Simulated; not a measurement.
# The first electron to leave S⁴⁺

Aim: remove one electron from each of the outer sub-shells of S⁴⁺ ([Ne] 3s2) in turn, let the ion relax, and find the cheapest removal. The parent's configuration is the lowest that an earlier search found at this level.

Method: scalar-relativistic Kohn-Sham, PBE, spin-polarised, spherical densities, finite nucleus; open shells are filled with parallel spins first. Code: a radial shooting solver on a logarithmic mesh, Libxc functionals.

1 further run of the same task is left out (set aside as unsound or not needed).

## (1) Starting point

| Item | Value |
| --- | --- |
| element | sulfur (Z = 16) |
| charge | +4 |
| electrons | 12 |
| configuration | [Ne] 3s2 |
| nuclear rms radius | 3.2611 fm |

Outer shells as boxes (Hund's rule):

S⁴⁺
```
[Ne] core
3s [↑↓]
```

## (2) The parent, S⁴⁺

From an earlier run at this level the parent has E = -394.823358 hartree and these outer levels (eV):

| level | occupation | energy (eV) |
| --- | --- | --- |
| 1s | 2 | -2468.0 |
| 2s | 2 | -271.13 |
| 2p | 6 | -216.19 |
| 3s | 2 | -65.926 |

## (3) Remove 3s: [Ne] 3s1

Input:

```text
Z 16
configuration [Ne] 3s1
relativity scalar-relativistic
functional pbe,pbe
spin polarised
nucleus finite rms 3.2611 fm
c 137.035999084
```

## (4) Remove 2p: [He] 2s2 2p5 3s2

Settings, as their differences from step 3:

```diff
@@ -1,3 +1,3 @@
 Z 16
-configuration [Ne] 3s1
+configuration [He] 2s2 2p5 3s2
 relativity scalar-relativistic
```

## (5) Remove 2s: [He] 2s1 2p6 3s2

Input:

```text
Z 16
configuration [He] 2s1 2p6 3s2
relativity scalar-relativistic
functional pbe,pbe
spin polarised
nucleus finite rms 3.2611 fm
c 137.035999084
```

## (6) Remove 1s: 1s1 2s2 2p6 3s2

Input:

```text
Z 16
configuration 1s1 2s2 2p6 3s2
relativity scalar-relativistic
functional pbe,pbe
spin polarised
nucleus finite rms 3.2611 fm
c 137.035999084
```

## (7) Ion rearranged (move 3s to 3p after a removal): [Ne] 3p1

Settings, as their differences from step 6:

```diff
@@ -1,3 +1,3 @@
 Z 16
-configuration 1s1 2s2 2p6 3s2
+configuration [Ne] 3p1
 relativity scalar-relativistic
```

**Question.** What will these runs give? Wanted: for each run, case; final configuration; Δ-SCF; −ε of the level emptied.

**Answer**, as computed:

| case | final configuration | Δ-SCF (eV) | −ε of the level emptied (eV) |
| --- | --- | --- | --- |
| remove 3s | [Ne] 3s1 | 72.559 | 65.926 |
| ion rearranged (move 3s to 3p after a removal) | [Ne] 3p1 | 85.555 | - |
| remove 2p | [He] 2s2 2p5 3s2 | 237.72 | 216.19 |
| remove 2s | [He] 2s1 2p6 3s2 | 290.90 | 271.13 |
| remove 1s | 1s1 2s2 2p6 3s2 | 2546.2 | 2468.0 |

What this shows: The 3s electron leaves first, at 72.559 eV; the next cheapest, 2p, costs 237.72 eV. 3s is also the highest occupied level of the parent. NIST lists 72.595 eV (measured), between the same two configurations. 

**Sources of the measured values.**

From NIST: ionisation energy of S⁴⁺ 72.5945 eV.

Run times: 6 timed runs behind this needed 0.13 to 0.3 s of wall time each (median 0.14 s), on one thread (processor not recorded).
